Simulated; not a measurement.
# CH₃Si (doublet): correlated methods under varied settings, part 2 of 2

Gaussian basis; the settings change from run to run.

## 9. HF/6-31G*

File in.yaml:

```yaml
crystal:
  periodic: [false, false, false]
  atoms:
    - {symbol: Si, position_ang: [0.000000, 0.000000, 0.491574]}
    - {symbol: C, position_ang: [0.000000, 0.000000, -1.176602]}
    - {symbol: H, position_ang: [0.000000, 1.247023, 1.286284]}
    - {symbol: H, position_ang: [0.000000, -1.247023, 1.286284]}
    - {symbol: H, position_ang: [0.000000, 0.000000, -2.249409]}
basis:
  gaussian: {orbitals: "6-31G*"}
magnetization: {spin_polarized: false, initial_magnetization: 1}
hamiltonian: {xc: hf}
scf: {lower_state_search: off}
output: {forces: true, orbitals: {seedname: orbitals}}
```

Started as:

```
$ dft run in.yaml --threads 1 --pin off --events-out ev --progress --plain --max-ram 2393MiB
```

The program printed:

```text
Functional definition: HF
  name "HF"
  cite "Fock, Z. Phys. 61, 126 (1930) doi:10.1007/BF01340294"
  parent pbe
  exchange = exact_x
  correlation = 0
these checks for a lower state are left out or cut short: stability, starts, cluster_reference, orbital_swaps, neighbouring_geometries, increment
406 factors; integrals over basis functions are off by at most 1.2e-3 eV
mean field evaluation 1: about -8934.3613 eV, gradient 1.9e1 eV
mean field evaluation 2: about -8934.3858 eV, gradient 1.9e1 eV
mean field evaluation 4: about -8935.9511 eV, gradient 2.7e0 eV
mean field evaluation 8: about -8935.9871 eV, gradient 1.6e-1 eV
mean field -8935.98746046 eV, -328.3914821422 hartree, gradient 1.5e-6 eV, S^2 0.750000; 0 other end points of the search recorded, 0 dependent functions left out
the calculation of the forces begins
reference -8935.98746046 eV, -328.3914821422 hartree; 12, 11 occupied and 28, 29 virtual orbitals, 406 factors
Total energy: -8935.98746046 eV, -328.3914821422 hartree
Atom 0 at     0.000000     0.000000     0.491574 Å, force    -0.000000     0.000000    -0.308229 eV/Å
Atom 1 at     0.000000     0.000000    -1.176602 Å, force     0.000000    -0.000000     0.077300 eV/Å
Atom 2 at     0.000000     1.247023     1.286284 Å, force     0.000000    -0.253029    -0.104426 eV/Å
Atom 3 at     0.000000    -1.247023     1.286284 Å, force    -0.000000     0.253029    -0.104426 eV/Å
Atom 4 at     0.000000     0.000000    -2.249409 Å, force    -0.000000     0.000000     0.439781 eV/Å
Dipole moment:    -0.000000    -0.000000     0.140361 e Å
Checks for a lower state left out: stability, starts, cluster_reference, orbital_swaps, neighbouring_geometries, increment
```

Run time: 0.18 s. Hardware: 1 thread of AMD EPYC 9R45, shared host.

## 10. CCSD(T) on ROHF/6-31G*

Changes to in.yaml since step 9:

```diff
@@ -11,4 +11,4 @@
 magnetization: {spin_polarized: false, initial_magnetization: 1}
-hamiltonian: {xc: hf}
+correlation: {method: ccsd_t, electrons: all, diis_vectors: 12}
 scf: {lower_state_search: off}
-output: {forces: true, orbitals: {seedname: orbitals}}
+output: {forces: true}
```

Same command.

The program printed:

```text
Functional definition: HF
  name "HF"
  cite "Fock, Z. Phys. 61, 126 (1930) doi:10.1007/BF01340294"
  parent pbe
  exchange = exact_x
  correlation = 0
these checks for a lower state are left out or cut short: starts, cluster_reference, orbital_swaps, neighbouring_geometries, increment
406 factors; integrals over basis functions are off by at most 1.2e-3 eV
mean field evaluation 1: about -8934.3613 eV, gradient 1.9e1 eV
mean field evaluation 2: about -8934.3858 eV, gradient 1.9e1 eV
mean field evaluation 4: about -8935.9511 eV, gradient 2.7e0 eV
mean field evaluation 8: about -8935.9871 eV, gradient 1.6e-1 eV
mean field -8935.98746046 eV, -328.3914821422 hartree, gradient 1.5e-6 eV, S^2 0.750000; 0 other end points of the search recorded, 0 dependent functions left out
reference -8935.98746046 eV, -328.3914821422 hartree; 12, 11 occupied and 28, 29 virtual orbitals, 406 factors
second order -5.48847015 eV of doubles, -0.06252282 eV of singles
cycle   1  -6.07860698 eV  change   -5.3e-1 eV  update   7.7e-2
cycle   2  -6.38053078 eV  change   -3.0e-1 eV  update   3.4e-2
cycle   3  -6.43777573 eV  change   -5.7e-2 eV  update   1.7e-2
cycle   4  -6.44323265 eV  change   -5.5e-3 eV  update   8.5e-3
cycle   5  -6.44742790 eV  change   -4.2e-3 eV  update   4.2e-3
cycle   6  -6.44841438 eV  change   -9.9e-4 eV  update   1.6e-3
cycle   7  -6.44899891 eV  change   -5.8e-4 eV  update   6.7e-4
cycle   8  -6.44903619 eV  change   -3.7e-5 eV  update   3.2e-4
cycle   9  -6.44901430 eV  change    2.2e-5 eV  update   1.9e-4
cycle  10  -6.44913168 eV  change   -1.2e-4 eV  update   9.6e-5
cycle  11  -6.44913232 eV  change   -6.5e-7 eV  update   4.0e-5
cycle  12  -6.44913678 eV  change   -4.5e-6 eV  update   1.8e-5
cycle  13  -6.44913842 eV  change   -1.6e-6 eV  update   6.6e-6
cycle  14  -6.44913743 eV  change    9.9e-7 eV  update   2.2e-6
cycle  15  -6.44913726 eV  change    1.7e-7 eV  update   8.0e-7
cycle  16  -6.44913727 eV  change   -5.8e-9 eV  update   2.9e-7
perturbative correction -0.23949106 eV, -0.0088011342 hartree
the calculation of the forces begins
mean field evaluation 16: about -8935.9554 eV, gradient 1.9e-1 eV
Total energy: -8942.67608880 eV, -328.6372846997 hartree
Atom 0 at     0.000000     0.000000     0.491574 Å, force     0.000000    -0.000000     0.662914 eV/Å
Atom 1 at     0.000000     0.000000    -1.176602 Å, force     0.000000     0.000000    -0.614362 eV/Å
Atom 2 at     0.000000     1.247023     1.286284 Å, force     0.000000     0.111950     0.070494 eV/Å
Atom 3 at     0.000000    -1.247023     1.286284 Å, force     0.000000    -0.111950     0.070494 eV/Å
Atom 4 at     0.000000     0.000000    -2.249409 Å, force     0.000000    -0.000000    -0.189540 eV/Å
Dipole moment:    -0.000000     0.000000     0.055587 e Å
Checks for a lower state left out: starts, cluster_reference, orbital_swaps, neighbouring_geometries, increment
```

Run time: 3.7 s. Hardware: 1 thread of AMD EPYC 9R45, shared host.

From the report: correlation -6.6886 eV; T1 0.019; largest double amplitude 0.15.

## 11. All runs side by side

Where basis and cores are those of an earlier RCCSDT(Q)/cc-pVDZ run (-8943.6148 eV), and the state is the same kind, the miss against it is given.

```tsv
level	correlated	functions	energy (eV)	from RCCSDT(Q) (meV)	time
HF/cc-pVDZ		47	-8936.5418	7073.0	0.24 s
HF/cc-pVDZ (beside a point charge)		47	-8936.5978		0.24 s
NEVPT2(9,6)/6-31G	outside noble gas	28	-8938.0396		0.24 s
CASSCF(3,2)/STO-3G		17	-8831.5323		0.12 s
BCCD on ROHF/6-31G	outside noble gas	28	-8938.9105		0.54 s
BCCD(T)/cc-pVDZ (on PBE orbitals)	outside noble gas	47	-8943.4592	155.6	3.4 s
CCSD(T)/6-31G* (beside a point charge, on PBE0 orbitals)	all	40	-8943.1760		3.9 s
HF/6-31G*		40	-8935.9875		0.18 s
CCSD(T) on ROHF/6-31G*	all	40	-8942.6761		3.7 s
```

## 12. Summary of results

What follows sums up all 2 parts.

| quantity | value |
| --- | --- |
| runs | 9 |
| quickest | CASSCF(3,2)/STO-3G, 0.12 s |
| slowest | CCSD(T)/6-31G* (beside a point charge, on PBE0 orbitals), 3.9 s |

In words: Total energies in different bases, with other cores or another treatment of relativity can't be set against each other. CCSD(T)/6-31G* (beside a point charge, on PBE0 orbitals) took 32 times as long as CASSCF(3,2)/STO-3G; the jobs differ in more than the method. Hartree-Fock, CASSCF and CASCI lack dynamic correlation by design. Cores frozen from Kohn-Sham orbitals shift the total energy.
